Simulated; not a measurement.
According to LDA (plane waves, PAW), TiAl in the L1₀ or tetragonal B2 structure (P4/mmm) relaxes to a = 2.765 Å, c = 4.003 Å. Ti has 12 nearest neighbours from 2.76 Å (cuboctahedral); Al has 12 nearest neighbours from 2.76 Å (cuboctahedral). Against the elements it lies at -0.41 eV/atom, with no fitted shifts.

Electronic character: metallic (no gap).

An equation-of-state fit gives a bulk modulus of 127 GPa. The relaxed-ion elastic constants in GPa are C11 = 212, C12 = 69.7, C13 = 100, C33 = 181, C44 = 125, C66 = 37.6. The elastic constants imply a Debye temperature near 556 K. The highest mode at Γ lies at 318 cm⁻¹.

Measured, for comparison: c (Å) 4.077 [temperature not stated; as given in Rajendra R. Zope, Y. Mishin, Physical review. B, Condensed matter (2003), arXiv:cond-mat/0306298] against 4.003; ΔH_f (eV/atom) -0.38 [temperature not stated; as given in Rajendra R. Zope, Y. Mishin, Physical review. B, Condensed matter (2003), arXiv:cond-mat/0306298] against -0.41. The calculation is for a static lattice.

The cell was relaxed with LDA under the symmetry of its start; of distortions, only those at the zone centre were tested. The run is not spin-polarised. As this level gives no gap, shear constants depend on the k-mesh and smearing (Fermi–Dirac, 0.1 eV here). As this level gives no gap, phonon frequencies hold no LO–TO term and depend on the k-mesh and smearing (Fermi–Dirac, 0.1 eV here). Axis ratios of metals converge slowly with the k-mesh, so a and c are less sure than the volume. The references are the lowest solids computed at this level, not always the standard phases.

Potentials: the earlier of the program's two PAW sets. The files were generated under PBE; for other functionals the program regenerates the frozen cores, and for LDA and PBEsol the local potential too.
